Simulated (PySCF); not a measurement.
# C5H8 (spiropentane): TPSS/cc-pVDZ

Aim: the energy change on altering one bond length of C5H8 (spiropentane) at TPSS/cc-pVDZ, from 2 runs. Input form: a Python script.

Program for the calculation: PySCF 2.14.0.

## (1) The structure to begin with

The species is C5H8 (13 atoms), meant as a singlet with charge 0. As SMILES, `C1CC12CC2`. Geometry: relaxed at GFN2-xTB.

Bond lengths: C1–C2 1.514 Å, C1–C3 1.478 Å, C2–C3 1.478 Å, C3–C4 1.478 Å, C3–C5 1.478 Å, C4–C5 1.514 Å, C1–H6 1.081 Å, C1–H7 1.081 Å, C2–H8 1.081 Å, C2–H9 1.081 Å, C4–H10 1.081 Å, C4–H11 1.081 Å, C5–H12 1.081 Å, C5–H13 1.081 Å. Some angles: C1–C2–C3 59.2°, C2–C1–C3 59.2°, C1–C3–C2 61.6°, C1–C3–C4 137.6°, C1–C3–C5 137.6°, C2–C3–C4 137.5°, C2–C3–C5 137.5°, C4–C3–C5 61.6°, C3–C4–C5 59.2°, C3–C5–C4 59.2°.

## (2) The energy at TPSS/cc-pVDZ

run.py

```python
# spiropentane
from pyscf import gto, dft

molecule = gto.Mole()
molecule.atom = '''
C     -0.633700     0.282750     1.305530
C     -1.021880    -0.941280     0.503550
C      0.000380     0.000530     0.000490
C      1.368010    -0.070480    -0.555690
C      0.288030     0.729290    -1.252960
H     -0.053790     0.139370     2.206240
H     -1.344250     1.094330     1.371890
H     -1.993700    -0.953040     0.030880
H     -0.703750    -1.909020     0.863870
H      1.693820    -0.993430    -1.013800
H      2.160250     0.469120    -0.056700
H     -0.112210     0.344250    -2.180120
H      0.352800     1.807610    -1.223180
'''
molecule.basis = 'cc-pvdz'
molecule.verbose = 3
molecule.max_memory = 1860
molecule.spin = 0
molecule.build()

myscf = dft.RKS(molecule, xc='tpss')
myscf.conv_tol = 1e-10
myscf.grids.level = 5
myscf.kernel()
if not myscf.converged:
    myscf = myscf.newton().run(myscf.mo_coeff, myscf.mo_occ)

etot = myscf.e_tot
print('E = %.10f Eh' % etot)
```

Command:

```bash
$ OMP_NUM_THREADS=1 python run.py
```

Standard output:

```text
converged SCF energy = -195.321780805424
E = -195.3217808054 Eh
```

Wall time 55 s (1 thread of Intel Xeon at 2.70GHz, shared host); peak memory 0.64 GiB.

## (3) The distorted shape

geometry.xyz

```xyz
13
C5H8
C     -0.147793     0.288630     1.541864
C     -0.535973    -0.935400     0.739884
C      0.486287     0.006410     0.236824
C      1.853917    -0.064600    -0.319356
C      0.773937     0.735170    -1.016626
H      0.432117     0.145250     2.442574
H     -0.858343     1.100210     1.608224
H     -1.993700    -0.953040     0.030880
H     -0.217843    -1.903140     1.100204
H      2.179727    -0.987550    -0.777466
H      2.646157     0.475000     0.179634
H      0.373697     0.350130    -1.943786
H      0.838707     1.813490    -0.986846
```

input.py

```python
from pyscf import gto, dft

mol = gto.M(
    atom='geometry.xyz',
    spin=0,
    max_memory=1860,
    basis='cc-pvdz',
    verbose=4,
)

ks = dft.RKS(mol)
ks.xc = 'tpss'
ks.grids.level = 5
ks.conv_tol = 1e-10
ks.kernel()
if not ks.converged:
    ks = ks.newton().run(ks.mo_coeff, ks.mo_occ)

e_final = ks.e_tot
print(f'total energy: {e_final:.8f} hartree')
```

Command:

```bash
$ OMP_NUM_THREADS=1 python input.py
```

Standard output:

```text
PySCF version 2.14.0

[INPUT] num. atoms = 13
[INPUT] num. electrons = 38
[INPUT] charge = 0
[INPUT] spin (= nelec alpha-beta = 2S) = 0
[INPUT] symmetry False subgroup None
[INPUT] Mole.unit = angstrom
[INPUT] Symbol           X                Y                Z      unit          X                Y                Z       unit  Magmom
[INPUT]  1 C     -0.147793000000   0.288630000000   1.541864000000 AA   -0.279288293128   0.545431651333   2.913700681326 Bohr   0.0
[INPUT]  2 C     -0.535973000000  -0.935400000000   0.739884000000 AA   -1.012842180162  -1.767649816918   1.398178123948 Bohr   0.0
[INPUT]  3 C      0.486287000000   0.006410000000   0.236824000000 AA    0.918949247936   0.012113144458   0.447532499724 Bohr   0.0
[INPUT]  4 C      1.853917000000  -0.064600000000  -0.319356000000 AA    3.503395387675  -0.122076307647  -0.603495376237 Bohr   0.0
[INPUT]  5 C      0.773937000000   0.735170000000  -1.016626000000 AA    1.462528967668   1.389269954996  -1.921144711112 Bohr   0.0
[INPUT]  6 H      0.432117000000   0.145250000000   2.442574000000 AA    0.816582783769   0.274482719593   4.615795898983 Bohr   0.0
[INPUT]  7 H     -0.858343000000   1.100210000000   1.608224000000 AA   -1.622033190938   2.079095579508   3.039102906953 Bohr   0.0
[INPUT]  8 H     -1.993700000000  -0.953040000000   0.030880000000 AA   -3.767546974545  -1.800984585755   0.058354742727 Bohr   0.0
[INPUT]  9 H     -0.217843000000  -1.903140000000   1.100204000000 AA   -0.411663608154  -3.596413376705   2.079084241151 Bohr   0.0
[INPUT] 10 H      2.179727000000  -0.987550000000  -0.777466000000 AA    4.119087056320  -1.866199034314  -1.469197811161 Bohr   0.0
[INPUT] 11 H      2.646157000000   0.475000000000   0.179634000000 AA    5.000512012601   0.897619909168   0.339459062660 Bohr   0.0
[INPUT] 12 H      0.373697000000   0.350130000000  -1.943786000000 AA    0.706184983572   0.661649807994  -3.673223184764 Bohr   0.0
[INPUT] 13 H      0.838707000000   1.813490000000  -0.986846000000 AA    1.584926528756   3.426999429637  -1.864868667123 Bohr   0.0

nuclear repulsion = 169.225444927463
number of shells = 49
number of NR pGTOs = 186
number of NR cGTOs = 110
basis = cc-pvdz
ecp = {}

******** <class 'pyscf.dft.rks.RKS'> ********
method = RKS
initial guess = minao
damping factor = 0
level_shift factor = 0
DIIS = <class 'pyscf.scf.diis.CDIIS'>
diis_start_cycle = 1
diis_space = 8
diis_damp = 0
SCF conv_tol = 1e-10
SCF conv_tol_grad = None
SCF max_cycles = 50
direct_scf = True
direct_scf_tol = 1e-13
XC library pyscf.dft.libxc version 7.0.0
    S. Lehtola, C. Steigemann, M. J.T. Oliveira, and M. A.L. Marques.,  SoftwareX 7, 1–5 (2018)
XC functionals = tpss
    J. Tao, J. P. Perdew, V. N. Staroverov, and G. E. Scuseria.,  Phys. Rev. Lett. 91, 146401 (2003)
    J. Tao, J. P. Perdew, V. N. Staroverov, and G. E. Scuseria.,  Phys. Rev. Lett. 91, 146401 (2003)
radial grids:
    Treutler-Ahlrichs [JCP 102, 346 (1995); DOI:10.1063/1.469408] (M4) radial grids

becke partition: Becke, JCP 88, 2547 (1988); DOI:10.1063/1.454033
pruning grids: <function nwchem_prune>
grids dens level: 5
symmetrized grids: False
atomic radii adjust function: <function treutler_atomic_radii_adjust>
small_rho_cutoff = 0
Set gradient conv threshold to 1e-05
Initial guess from minao.
tot grids = 403216
init E= -195.719981508129
  HOMO = -0.311492234954553  LUMO = -0.0802711191448577  gap/eV = 6.29185
cycle= 1 E= -195.192713099735  delta_E= 0.527  |g|= 0.434  |ddm|= 3.38
  HOMO = -0.150134501509198  LUMO = 0.00310609215171542  gap/eV = 4.16989
cycle= 2 E= -195.101412158057  delta_E= 0.0913  |g|= 0.691  |ddm|= 1.26
  HOMO = -0.239844603026673  LUMO = -0.0261849063060868  gap/eV = 5.81398
cycle= 3 E= -195.251094118518  delta_E= -0.15  |g|= 0.0848  |ddm|= 0.821
  HOMO = -0.239867310051666  LUMO = -0.0254141571329649  gap/eV = 5.83557
cycle= 4 E= -195.252786200494  delta_E= -0.00169  |g|= 0.0347  |ddm|= 0.102
  HOMO = -0.240430704188873  LUMO = -0.0286158094445916  gap/eV = 5.76378
cycle= 5 E= -195.25307660141  delta_E= -0.00029  |g|= 0.00911  |ddm|= 0.0353
  HOMO = -0.240366447428652  LUMO = -0.0275917064875344  gap/eV = 5.78990
cycle= 6 E= -195.253095410083  delta_E= -1.88e-05  |g|= 0.00382  |ddm|= 0.0123
  HOMO = -0.240366963630587  LUMO = -0.0276148102719924  gap/eV = 5.78928
cycle= 7 E= -195.25309929685  delta_E= -3.89e-06  |g|= 0.000501  |ddm|= 0.0035
  HOMO = -0.240386622176807  LUMO = -0.0276722166303083  gap/eV = 5.78825
cycle= 8 E= -195.253099383646  delta_E= -8.68e-08  |g|= 8.95e-05  |ddm|= 0.000876
  HOMO = -0.240390807701657  LUMO = -0.0276722173997541  gap/eV = 5.78837
cycle= 9 E= -195.253099386311  delta_E= -2.67e-09  |g|= 1.55e-05  |ddm|= 0.00013
  HOMO = -0.240391055383852  LUMO = -0.0276722250326267  gap/eV = 5.78837
cycle= 10 E= -195.253099386367  delta_E= -5.58e-11  |g|= 6.53e-06  |ddm|= 2.23e-05
  HOMO = -0.240391119489872  LUMO = -0.0276720516346303  gap/eV = 5.78838
Extra cycle  E= -195.253099386348  delta_E= 1.88e-11  |g|= 1.09e-05  |ddm|= 1.56e-05
converged SCF energy = -195.253099386348
total energy: -195.25309939 hartree
```

Wall time 62 s (1 thread of Intel Xeon at 2.70GHz, shared host); peak memory 0.64 GiB.

## (4) Outcome

At TPSS/cc-pVDZ:

| quantity | value |
| --- | --- |
| first shape: total energy | -195.32178 Eh |
| first shape: dipole moment | 0.00 D |
| first shape: HOMO energy | -6.45 eV |
| first shape: LUMO energy | 1.81 eV |
| first shape: HOMO–LUMO gap | 8.26 eV |
| distorted shape: total energy | -195.25310 Eh |
| distorted shape: dipole moment | 0.78 D |
| distorted shape: HOMO energy | -6.54 eV |
| distorted shape: LUMO energy | -0.75 eV |
| distorted shape: HOMO–LUMO gap | 5.79 eV |
| energy change with the C2–H8 bond stretched from 1.081 to 1.621 Å | 1.869 eV |

With the C2–H8 bond stretched from 1.081 to 1.621 Å the energy rises by 1.87 eV (180 kJ/mol). The first shape isn't relaxed at this level, so the change isn't measured from a minimum. Mulliken charges (first shape) run from -0.19 on C3 to +0.03 on H6.
